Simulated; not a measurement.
**CH₃AlO: a spread of methods and bases**

Aim: run CH₃AlO under a spread of inputs, and see what each costs and gives.

Program: an electronic-structure code, Gaussian basis. Level of theory: the settings change from run to run. These are calculated values, not measurements.

1 further run of the same task is left out (it didn't finish).

## Step 1: The molecule

An earlier PBE0-D4 in a triple-zeta def2 set relaxation fixed the geometry.

6 atoms, charge 0, spin multiplicity 1.

Atoms are counted from 1 here; the program's logs count them from 0.

Bond lengths: O1–C2 1.251 Å, O1–Al3 1.953 Å, C2–Al3 1.939 Å, C2–H4 1.104 Å, Al3–H5 1.578 Å, Al3–H6 1.578 Å. Angles: C2–O1–Al3 70.6°, O1–C2–Al3 71.9°, O1–C2–H4 116.8°, Al3–C2–H4 171.3°, O1–Al3–C2 37.5°, O1–Al3–H5 112.3°, O1–Al3–H6 112.4°, C2–Al3–H5 116.8°, C2–Al3–H6 116.8°, H5–Al3–H6 126.3°.

## Step 2: PBE0/cc-pVTZ-DK

This run has the search for lower states set to off.

File in.yaml:

```yaml
crystal:
  periodic: [false, false, false]
  atoms:
    - {symbol: O, position_ang: [-0.629457, -0.870652, 0.644162]}
    - {symbol: C, position_ang: [0.141081, -1.054947, -0.324305]}
    - {symbol: Al, position_ang: [0.072758, 0.848331, 0.037457]}
    - {symbol: H, position_ang: [0.285960, -2.098526, -0.653676]}
    - {symbol: H, position_ang: [-0.999182, 1.685959, -0.761800]}
    - {symbol: H, position_ang: [1.170940, 1.425935, 1.012062]}
basis:
  gaussian: {orbitals: cc-pVTZ-DK}
hamiltonian: {xc: {name: PBE0}}
scf: {lower_state_search: off}
```

Run with:

```bash
dft run in.yaml --threads 2 --pin off --events-out ev --progress --plain --max-ram 4352MiB
```

Output:

```text
Functional definition: PBE0
  name "PBE0"
  cite "Adamo & Barone, J. Chem. Phys. 110, 6158 (1999) doi:10.1063/1.478522"
  cite "Perdew, Burke & Ernzerhof, Phys. Rev. Lett. 77, 3865 (1996) doi:10.1103/PhysRevLett.77.3865"
  parent pbe
  parameter a = 0.25
  parameter kappa = 0.804
  parameter beta = 0.06672455060314922
  exchange = (1 - a)*pbe_x(kappa = kappa, mu = beta*pi^2/3) + a*exact_x
  correlation = pbe_c(beta = beta)
these checks for a lower state are left out or cut short: stability, starts, cluster_reference, orbital_swaps, neighbouring_geometries, increment
808 factors; their error is unknown
mean field evaluation 1: about -9734.3619 eV, gradient 3.7e1 eV
mean field evaluation 2: about -9730.2219 eV, gradient 6.1e1 eV
mean field evaluation 4: about -9736.9407 eV, gradient 2.8e0 eV
mean field evaluation 8: about -9737.0093 eV, gradient 4.3e-2 eV
mean field -9737.00928890 eV, -357.8284913852 hartree, gradient 5.0e-6 eV, S^2 0.000000; 0 other end points of the search recorded, 0 dependent functions left out
reference -9737.00931973 eV, -357.8284925181 hartree; 15, 15 occupied and 121, 121 virtual orbitals, 808 factors
Total energy: -9737.00931973 eV, -357.8284925181 hartree
Relativity: scalar
Checks for a lower state left out: stability, starts, cluster_reference, orbital_swaps, neighbouring_geometries, increment
```

Wall time 0.8 s (2 threads of Arm Neoverse V2, shared host).

## Step 3: HF/cc-pVTZ

This run has unrestricted orbitals, density fitting with cc-pVTZ-jkfit.

Edit in.yaml of step 2 so:

```diff
@@ -10,4 +10,4 @@
 basis:
-  gaussian: {orbitals: cc-pVTZ-DK}
-hamiltonian: {xc: {name: PBE0}}
-scf: {lower_state_search: off}
+  gaussian: {orbitals: cc-pVTZ, fitting: {mean_field: cc-pVTZ-jkfit}}
+magnetization: {spin_polarized: true, initial_magnetization: 0}
+hamiltonian: {xc: {name: HF}}
```

Launched as before.

Output:

```text
Functional definition: HF
  name "HF"
  cite "Fock, Z. Phys. 61, 126 (1930) doi:10.1007/BF01340294"
  parent pbe
  exchange = exact_x
  correlation = 0
369 factors; integrals over basis functions are off by at most 7.3e-1 eV
mean field evaluation 1: about -9696.4804 eV, gradient 2.0e1 eV
mean field evaluation 2: about -9697.6311 eV, gradient 1.6e1 eV
mean field evaluation 4: about -9698.4428 eV, gradient 3.3e-1 eV
mean field evaluation 8: about -9697.2278 eV, gradient 5.9e0 eV
mean field evaluation 16: about -9695.2721 eV, gradient 7.9e0 eV
mean field evaluation 32: about -9698.4437 eV, gradient 9.2e-2 eV
mean field -9698.44381625 eV, -356.4112364057 hartree, gradient 1.3e-5 eV, S^2 0.000000; 0 other end points of the search recorded, 0 dependent functions left out
reference -9698.44381625 eV, -356.4112364057 hartree; 15, 15 occupied and 121, 121 virtual orbitals, 369 factors
Total energy: -9698.44381625 eV, -356.4112364057 hartree
```

It took 1.1 s on 2 threads of Arm Neoverse V2, shared host.

⟨S²⟩ 0.000.

## Step 4: HSE06/def2-SVP

Options: charge -1, multiplicity 2, a point charge of 0.50 e beside it, D3(BJ) with three-body dispersion.

Edit in.yaml of step 3 so:

```diff
@@ -10,4 +10,6 @@
 basis:
-  gaussian: {orbitals: cc-pVTZ, fitting: {mean_field: cc-pVTZ-jkfit}}
-magnetization: {spin_polarized: true, initial_magnetization: 0}
-hamiltonian: {xc: {name: HF}}
+  gaussian: {orbitals: def2-SVP, point_charges: [{charge: 0.50, position_ang: [5.963, 0.747, 0.920]}]}
+total_charge: -1
+magnetization: {spin_polarized: true, initial_magnetization: 1}
+hamiltonian: {xc: {name: HSE06}, dispersion: d3bjatm}
+output: {forces: true}
```

Same command.

Output:

```text
Functional definition: HSE06
  name "HSE06"
  cite "Heyd, Scuseria & Ernzerhof, J. Chem. Phys. 118, 8207 (2003) doi:10.1063/1.1564060"
  cite "Krukau, Vydrov, Izmaylov & Scuseria, J. Chem. Phys. 125, 224106 (2006) doi:10.1063/1.2404663"
  cite "Heyd & Scuseria, J. Chem. Phys. 120, 7274 (2004) doi:10.1063/1.1668634"
  cite "Ernzerhof & Perdew, J. Chem. Phys. 109, 3313 (1998) doi:10.1063/1.476928"
  cite "Perdew, Burke & Ernzerhof, Phys. Rev. Lett. 77, 3865 (1996) doi:10.1103/PhysRevLett.77.3865"
  parent pbe
  parameter a = 0.25
  parameter omega = 0.11/bohr
  # The whole range is PBE's own exchange, as in plane waves. The composition of these papers is wPBEh.
  exchange = pbe_x - a*pbe_x_sr(omega) + a*exact_x_sr(omega)
  correlation = pbe_c
587 factors; integrals over basis functions are off by at most 1.2e-3 eV
65 factors; integrals over basis functions are off by at most 4.5e-7 eV
mean field evaluation 1: about -9716.4472 eV, gradient 1.5e1 eV
mean field evaluation 2: about -9715.5758 eV, gradient 2.4e1 eV
mean field evaluation 4: about -9717.7795 eV, gradient 1.1e0 eV
mean field evaluation 8: about -9717.9184 eV, gradient 1.8e-1 eV
mean field evaluation 16: about -9717.9198 eV, gradient 7.1e-4 eV
mean field -9717.91975955 eV, -357.1269641208 hartree, gradient 7.2e-5 eV, S^2 0.760161; 1 other end points of the search recorded, 0 dependent functions left out
the calculation of the forces begins
reference -9717.91979425 eV, -357.1269653960 hartree; 16, 15 occupied and 45, 46 virtual orbitals, 587 factors
Total energy: -9717.97386186 eV, -357.1289523441 hartree
Atom 0 at    -0.629457    -0.870652     0.644162 Å, force    -3.671354     1.796459     4.806000 eV/Å
Atom 1 at     0.141081    -1.054947    -0.324305 Å, force     3.619963    -0.465131    -4.341579 eV/Å
Atom 2 at     0.072758     0.848331     0.037457 Å, force    -0.076465    -2.334564    -0.464305 eV/Å
Atom 3 at     0.285960    -2.098526    -0.653676 Å, force     0.296305    -0.156760    -0.395884 eV/Å
Atom 4 at    -0.999182     1.685959    -0.761800 Å, force    -0.214383     0.607230     0.032668 eV/Å
Atom 5 at     1.170940     1.425935     1.012062 Å, force     0.242839     0.573789     0.387183 eV/Å
Dipole moment:    -0.151575     0.014127     0.073657 e Å
```

Wall time 1.9 s (2 threads of Arm Neoverse V2, shared host).

Largest force 6.309 eV/Å, ⟨S²⟩ 0.760.

## Step 5: BHLYP/pcseg-2

Set apart from the defaults: charge +1, multiplicity 2, D3(BJ) with three-body dispersion.

Edit in.yaml of step 4 so:

```diff
@@ -10,6 +10,5 @@
 basis:
-  gaussian: {orbitals: def2-SVP, point_charges: [{charge: 0.50, position_ang: [5.963, 0.747, 0.920]}]}
-total_charge: -1
+  gaussian: {orbitals: pcseg-2}
+total_charge: 1
 magnetization: {spin_polarized: true, initial_magnetization: 1}
-hamiltonian: {xc: {name: HSE06}, dispersion: d3bjatm}
-output: {forces: true}
+hamiltonian: {xc: {name: BHLYP}, dispersion: d3bjatm}
```

Launched as before.

Output:

```text
Functional definition: BHLYP
  name "BHLYP"
  cite "Becke, J. Chem. Phys. 98, 1372 (1993) doi:10.1063/1.464304"
  cite "Becke, Phys. Rev. A 38, 3098 (1988) doi:10.1103/PhysRevA.38.3098"
  cite "Lee, Yang & Parr, Phys. Rev. B 37, 785 (1988) doi:10.1103/PhysRevB.37.785"
  parameter a = 0.5
  exchange = (1 - a)*b88_x + a*exact_x
  correlation = lyp_c
817 factors; their error is unknown
mean field evaluation 1: about -9702.9056 eV, gradient 5.8e1 eV
mean field evaluation 2: about -9656.3642 eV, gradient 1.1e2 eV
mean field evaluation 4: about -9717.5162 eV, gradient 1.4e1 eV
mean field evaluation 8: about -9718.2961 eV, gradient 1.4e-1 eV
mean field evaluation 16: about -9718.4128 eV, gradient 7.5e-3 eV
mean field evaluation 32: about -9718.2025 eV, gradient 1.4e0 eV
mean field -9718.41281786 eV, -357.1450836794 hartree, gradient 3.6e-5 eV, S^2 0.757573; 2 other end points of the search recorded, 0 dependent functions left out
reference -9718.41298254 eV, -357.1450897316 hartree; 15, 14 occupied and 121, 122 virtual orbitals, 817 factors
Total energy: -9718.53463272 eV, -357.1495602930 hartree
```

Run time: 3.8 s. Hardware: 2 threads of Arm Neoverse V2, shared host.

⟨S²⟩ 0.758.

## Step 6: HSE06/6-31G

Options: charge -1, multiplicity 2, high accuracy.

Edit in.yaml of step 5 so:

```diff
@@ -10,5 +10,7 @@
 basis:
-  gaussian: {orbitals: pcseg-2}
-total_charge: 1
+  gaussian: {orbitals: 6-31G}
+total_charge: -1
 magnetization: {spin_polarized: true, initial_magnetization: 1}
-hamiltonian: {xc: {name: BHLYP}, dispersion: d3bjatm}
+hamiltonian: {xc: {name: HSE06}}
+accuracy: high
+output: {forces: true}
```

Launched as before.

Output:

```text
Functional definition: HSE06
  name "HSE06"
  cite "Heyd, Scuseria & Ernzerhof, J. Chem. Phys. 118, 8207 (2003) doi:10.1063/1.1564060"
  cite "Krukau, Vydrov, Izmaylov & Scuseria, J. Chem. Phys. 125, 224106 (2006) doi:10.1063/1.2404663"
  cite "Heyd & Scuseria, J. Chem. Phys. 120, 7274 (2004) doi:10.1063/1.1668634"
  cite "Ernzerhof & Perdew, J. Chem. Phys. 109, 3313 (1998) doi:10.1063/1.476928"
  cite "Perdew, Burke & Ernzerhof, Phys. Rev. Lett. 77, 3865 (1996) doi:10.1103/PhysRevLett.77.3865"
  parent pbe
  parameter a = 0.25
  parameter omega = 0.11/bohr
  # The whole range is PBE's own exchange, as in plane waves. The composition of these papers is wPBEh.
  exchange = pbe_x - a*pbe_x_sr(omega) + a*exact_x_sr(omega)
  correlation = pbe_c
898 factors; integrals over basis functions are off by at most 2.8e-9 eV
98 factors; integrals over basis functions are off by at most 1.4e-9 eV
mean field evaluation 1: about -9715.4189 eV, gradient 1.8e1 eV
mean field evaluation 2: about -9709.6627 eV, gradient 4.2e1 eV
mean field evaluation 4: about -9718.5778 eV, gradient 4.0e0 eV
mean field evaluation 8: about -9718.7681 eV, gradient 5.0e-1 eV
mean field evaluation 16: about -9718.7710 eV, gradient 1.3e-3 eV
mean field evaluation 32: about -9718.0434 eV, gradient 3.2e0 eV
mean field -9718.77101829 eV, -357.1582473024 hartree, gradient 4.4e-8 eV, S^2 0.761170; 1 other end points of the search recorded, 0 dependent functions left out
the calculation of the forces begins
reference -9718.77102215 eV, -357.1582474446 hartree; 16, 15 occupied and 21, 22 virtual orbitals, 898 factors
Total energy: -9718.77102215 eV, -357.1582474446 hartree
Atom 0 at    -0.629457    -0.870652     0.644162 Å, force    -5.339702     1.457763     6.738507 eV/Å
Atom 1 at     0.141081    -1.054947    -0.324305 Å, force     4.811079    -1.808599    -6.143256 eV/Å
Atom 2 at     0.072758     0.848331     0.037457 Å, force     0.337943    -1.304665    -0.603979 eV/Å
Atom 3 at     0.285960    -2.098526    -0.653676 Å, force     0.335567     0.277448    -0.370311 eV/Å
Atom 4 at    -0.999182     1.685959    -0.761800 Å, force    -0.434155     0.732070    -0.106546 eV/Å
Atom 5 at     1.170940     1.425935     1.012062 Å, force     0.289269     0.645983     0.485585 eV/Å
Dipole moment:    -0.011191     0.039288     0.019427 e Å
```

It took 3.7 s on 2 threads of Arm Neoverse V2, shared host.

Largest force 8.720 eV/Å, ⟨S²⟩ 0.761.

## Step 7: B3LYP5/ANO-RCC-VTZP

Set apart from the defaults: the search for lower states set to light.

Edit in.yaml of step 6 so:

```diff
@@ -10,7 +10,5 @@
 basis:
-  gaussian: {orbitals: 6-31G}
-total_charge: -1
-magnetization: {spin_polarized: true, initial_magnetization: 1}
-hamiltonian: {xc: {name: HSE06}}
-accuracy: high
+  gaussian: {orbitals: ANO-RCC-VTZP}
+hamiltonian: {xc: {name: B3LYP5}}
+scf: {lower_state_search: light}
 output: {forces: true}
```

The command is unchanged.

Output:

```text
Functional definition: B3LYP5
  name "B3LYP5"
  cite "Stephens, Devlin, Chabalowski & Frisch, J. Phys. Chem. 98, 11623 (1994) doi:10.1021/j100096a001"
  cite "Becke, Phys. Rev. A 38, 3098 (1988) doi:10.1103/PhysRevA.38.3098"
  cite "Lee, Yang & Parr, Phys. Rev. B 37, 785 (1988) doi:10.1103/PhysRevB.37.785"
  cite "Vosko, Wilk & Nusair, Can. J. Phys. 58, 1200 (1980) doi:10.1139/p80-159"
  parameter a0 = 0.2
  parameter ax = 0.72
  parameter ac = 0.81
  exchange = (1 - a0 - ax)*slater_x + ax*b88_x + a0*exact_x
  correlation = (1 - ac)*vwn5_c + ac*lyp_c
980 factors; their error is unknown
mean field evaluation 1: about -9738.3332 eV, gradient 4.3e1 eV
mean field evaluation 2: about -9730.3031 eV, gradient 7.8e1 eV
mean field evaluation 4: about -9741.8108 eV, gradient 4.4e0 eV
mean field evaluation 8: about -9741.8554 eV, gradient 2.2e-2 eV
mean field evaluation 16: about -9741.8445 eV, gradient 3.6e-5 eV
mean field -9741.84448611 eV, -358.0061816054 hartree, gradient 4.3e-6 eV, S^2 0.000000; 0 other end points of the search recorded, 0 dependent functions left out
the calculation of the forces begins
reference -9741.84476502 eV, -358.0061918550 hartree; 15, 15 occupied and 121, 121 virtual orbitals, 980 factors
Total energy: -9741.84476502 eV, -358.0061918550 hartree
Relativity: scalar
Atom 0 at    -0.629457    -0.870652     0.644162 Å, force    -0.215967    -0.057270     0.256657 eV/Å
Atom 1 at     0.141081    -1.054947    -0.324305 Å, force     0.186014    -0.225241    -0.261370 eV/Å
Atom 2 at     0.072758     0.848331     0.037457 Å, force     0.030199     0.276613     0.003923 eV/Å
Atom 3 at     0.285960    -2.098526    -0.653676 Å, force    -0.005972     0.067629     0.016906 eV/Å
Atom 4 at    -0.999182     1.685959    -0.761800 Å, force     0.074378    -0.039629     0.049937 eV/Å
Atom 5 at     1.170940     1.425935     1.012062 Å, force    -0.068652    -0.022103    -0.066053 eV/Å
Dipole moment:     0.113925    -0.253188    -0.176350 e Å
```

It took 3.8 s on 2 threads of Arm Neoverse V2, shared host.

Largest force 0.392 eV/Å, dipole 1.58 D.

## Step 8: r2SCAN50/6-31++G**

Options: coordinates scaled by 0.96, finite nuclei, D3(BJ) dispersion, the search for lower states set to light.

File in.yaml:

```yaml
crystal:
  periodic: [false, false, false]
  atoms:
    - {symbol: O, position_ang: [-0.604279, -0.835826, 0.618395]}
    - {symbol: C, position_ang: [0.135438, -1.012749, -0.311333]}
    - {symbol: Al, position_ang: [0.069847, 0.814398, 0.035959]}
    - {symbol: H, position_ang: [0.274522, -2.014585, -0.627529]}
    - {symbol: H, position_ang: [-0.959215, 1.618521, -0.731328]}
    - {symbol: H, position_ang: [1.124102, 1.368898, 0.971579]}
basis:
  gaussian: {orbitals: "6-31++G**", nuclear_model: gaussian}
hamiltonian: {xc: {name: r2SCAN50}, dispersion: d3bj}
scf: {lower_state_search: light}
output: {forces: true}
```

Launched as before.

Output:

```text
Warning: the engine holds no damping parameters fitted to this dispersion correction and functional, so the run takes those fitted to r2scan50 beside the three-body term, which d3bj leaves out (hamiltonian.dispersion, under Limitations)
Functional definition: r2SCAN50
  name "r2SCAN50"
  cite "Bursch, Neugebauer, Ehlert & Grimme, J. Chem. Phys. 156, 134105 (2022) doi:10.1063/5.0086040"
  cite "Furness, Kaplan, Ning, Perdew & Sun, J. Phys. Chem. Lett. 11, 8208 (2020) doi:10.1021/acs.jpclett.0c02405"
  cite "Furness, Kaplan, Ning, Perdew & Sun, J. Phys. Chem. Lett. 11, 9248 (2020) doi:10.1021/acs.jpclett.0c03077"
  parent r2scan
  parameter a = 0.5
  parameter k0 = 0.174
  parameter k1 = 0.065
  parameter a1 = 4.9479
  exchange = (1 - a)*r2scan_x(k0 = k0, k1 = k1, a1 = a1) + a*exact_x
  correlation = r2scan_c
685 factors; integrals over basis functions are off by at most 9.8e-4 eV
mean field evaluation 1: about -9722.2114 eV, gradient 3.4e1 eV
mean field evaluation 2: about -9721.8929 eV, gradient 3.8e1 eV
mean field evaluation 4: about -9724.4373 eV, gradient 1.4e0 eV
mean field evaluation 8: about -9724.4507 eV, gradient 5.7e-3 eV
mean field -9724.45074585 eV, -357.3669734407 hartree, gradient 3.6e-5 eV, S^2 0.000000; 0 other end points of the search recorded, 0 dependent functions left out
the calculation of the forces begins
reference -9724.45076500 eV, -357.3669741443 hartree; 15, 15 occupied and 64, 64 virtual orbitals, 685 factors
Total energy: -9724.47863791 eV, -357.3679984548 hartree
Atom 0 at    -0.604279    -0.835826     0.618395 Å, force    -2.463827     0.065446     3.021489 eV/Å
Atom 1 at     0.135438    -1.012749    -0.311333 Å, force     2.050033    -0.704903    -2.609645 eV/Å
Atom 2 at     0.069847     0.814398     0.035959 Å, force     0.150489     0.997922    -0.037925 eV/Å
Atom 3 at     0.274522    -2.014585    -0.627529 Å, force     0.236476    -1.229732    -0.468782 eV/Å
Atom 4 at    -0.959215     1.618521    -0.731328 Å, force    -0.630331     0.512544    -0.479328 eV/Å
Atom 5 at     1.124102     1.368898     0.971579 Å, force     0.657161     0.358723     0.574191 eV/Å
Dipole moment:     0.120497    -0.283412    -0.188805 e Å
```

Run time: 1.9 s. Hardware: 2 threads of Arm Neoverse V2, shared host.

Largest force 3.899 eV/Å, dipole 1.74 D.

## Step 9: r2SCAN/def2-mTZVPP

File in.yaml:

```yaml
crystal:
  periodic: [false, false, false]
  atoms:
    - {symbol: O, position_ang: [-0.629457, -0.870652, 0.644162]}
    - {symbol: C, position_ang: [0.141081, -1.054947, -0.324305]}
    - {symbol: Al, position_ang: [0.072758, 0.848331, 0.037457]}
    - {symbol: H, position_ang: [0.285960, -2.098526, -0.653676]}
    - {symbol: H, position_ang: [-0.999182, 1.685959, -0.761800]}
    - {symbol: H, position_ang: [1.170940, 1.425935, 1.012062]}
basis:
  gaussian: {orbitals: def2-mTZVPP}
hamiltonian: {xc: {name: r2SCAN}}
```

Same command.

Output:

```text
Functional definition: r2SCAN
  name "r2SCAN"
  cite "Furness, Kaplan, Ning, Perdew & Sun, J. Phys. Chem. Lett. 11, 8208 (2020) doi:10.1021/acs.jpclett.0c02405"
  cite "Furness, Kaplan, Ning, Perdew & Sun, J. Phys. Chem. Lett. 11, 9248 (2020) doi:10.1021/acs.jpclett.0c03077"
  parent r2scan
  parameter k0 = 0.174
  parameter k1 = 0.065
  parameter a1 = 4.9479
  exchange = r2scan_x(k0 = k0, k1 = k1, a1 = a1)
  correlation = r2scan_c
740 factors; their error is unknown
mean field evaluation 1: about -9723.7218 eV, gradient 4.3e1 eV
mean field evaluation 2: about -9710.9840 eV, gradient 9.0e1 eV
mean field evaluation 4: about -9727.2482 eV, gradient 5.9e0 eV
mean field evaluation 8: about -9727.3201 eV, gradient 1.7e-1 eV
mean field -9727.32010559 eV, -357.4724204660 hartree, gradient 1.0e-5 eV, S^2 0.000000; 0 other end points of the search recorded, 0 dependent functions left out
reference -9727.32011852 eV, -357.4724209413 hartree; 15, 15 occupied and 65, 65 virtual orbitals, 740 factors
Total energy: -9727.32011852 eV, -357.4724209413 hartree
```

Wall time 1.3 s (2 threads of Arm Neoverse V2, shared host).

## Step 10: rPW86-PBE/cc-pVTZ-DK

Edit in.yaml of step 9 so:

```diff
@@ -10,3 +10,4 @@
 basis:
-  gaussian: {orbitals: def2-mTZVPP}
-hamiltonian: {xc: {name: r2SCAN}}
+  gaussian: {orbitals: cc-pVTZ-DK}
+hamiltonian: {xc: {name: rPW86-PBE}}
+output: {forces: true}
```

The command is unchanged.

Output:

```text
Functional definition: rPW86-PBE
  name "rPW86-PBE"
  cite "Murray, Lee & Langreth, J. Chem. Theory Comput. 5, 2754 (2009) doi:10.1021/ct900365q"
  cite "Perdew, Burke & Ernzerhof, Phys. Rev. Lett. 77, 3865 (1996) doi:10.1103/PhysRevLett.77.3865"
  parent pbe
  exchange = rpw86_x
  correlation = pbe_c
782 factors; their error is unknown
mean field evaluation 1: about -9752.7040 eV, gradient 4.9e1 eV
mean field evaluation 2: about -9734.0493 eV, gradient 1.1e2 eV
mean field evaluation 4: about -9757.3537 eV, gradient 1.1e1 eV
mean field evaluation 8: about -9757.5903 eV, gradient 2.5e-1 eV
mean field evaluation 16: about -9757.5904 eV, gradient 1.8e-5 eV
mean field -9757.59037470 eV, -358.5848323381 hartree, gradient 1.8e-5 eV, S^2 0.000000; 0 other end points of the search recorded, 0 dependent functions left out
the calculation of the forces begins
reference -9757.59048169 eV, -358.5848362696 hartree; 15, 15 occupied and 121, 121 virtual orbitals, 782 factors
Total energy: -9757.59048169 eV, -358.5848362696 hartree
Relativity: scalar
Atom 0 at    -0.629457    -0.870652     0.644162 Å, force    -0.825974    -0.237280     0.975724 eV/Å
Atom 1 at     0.141081    -1.054947    -0.324305 Å, force     0.633011    -0.263110    -0.813087 eV/Å
Atom 2 at     0.072758     0.848331     0.037457 Å, force     0.179319     0.600655    -0.131039 eV/Å
Atom 3 at     0.285960    -2.098526    -0.653676 Å, force     0.028031    -0.127339    -0.053124 eV/Å
Atom 4 at    -0.999182     1.685959    -0.761800 Å, force    -0.038069     0.017049    -0.014939 eV/Å
Atom 5 at     1.170940     1.425935     1.012062 Å, force     0.023683     0.010024     0.036465 eV/Å
Dipole moment:     0.084294    -0.279645    -0.144003 e Å
```

Run time: 2.9 s. Hardware: 2 threads of Arm Neoverse V2, shared host.

Largest force 1.300 eV/Å, dipole 1.56 D.

## Step 11: All runs side by side

```csv
level,charge,multiplicity,geometry,functions,energy (eV),time
PBE0/cc-pVTZ-DK,0,1,relaxed,136,-9737.009,0.8 s
HF/cc-pVTZ,0,1,relaxed,136,-9698.444,1.1 s
HSE06/def2-SVP,-1,2,"relaxed, point charge",61,-9717.974,1.9 s
BHLYP/pcseg-2,1,2,relaxed,136,-9718.535,3.8 s
HSE06/6-31G,-1,2,relaxed,37,-9718.771,3.7 s
B3LYP5/ANO-RCC-VTZP,0,1,relaxed,136,-9741.845,3.8 s
r2SCAN50/6-31++G**,0,1,scaled,79,-9724.479,1.9 s
r2SCAN/def2-mTZVPP,0,1,relaxed,80,-9727.320,1.3 s
rPW86-PBE/cc-pVTZ-DK,0,1,relaxed,136,-9757.590,2.9 s
```

## Step 12: What came out

| quantity | value |
| --- | --- |
| runs | 9 |
| quickest | PBE0/cc-pVTZ-DK, 0.8 s |
| slowest | BHLYP/pcseg-2, 3.8 s |
| spread of total energies, same state and geometry | 59.1 eV |
| dipole, same state and geometry | 1.56 to 1.58 D |

Run time spans a factor of 5, from PBE0/cc-pVTZ-DK to BHLYP/pcseg-2. The jobs differ in tasks and options as well as level. The totals spread over 59 eV; they can't be compared across methods or bases. Some of these runs are scalar-relativistic and others not, which shifts the totals of all-electron atoms past neon by eV; core potentials, where a basis has them, take the core out of the total altogether. At the PBE0-D4/def2-TZVP geometry and in the same state, runs without warnings or point charges leave forces up to 1.30 eV/Å (rPW86-PBE/cc-pVTZ-DK), against 3.9 eV/Å where the atoms were moved.
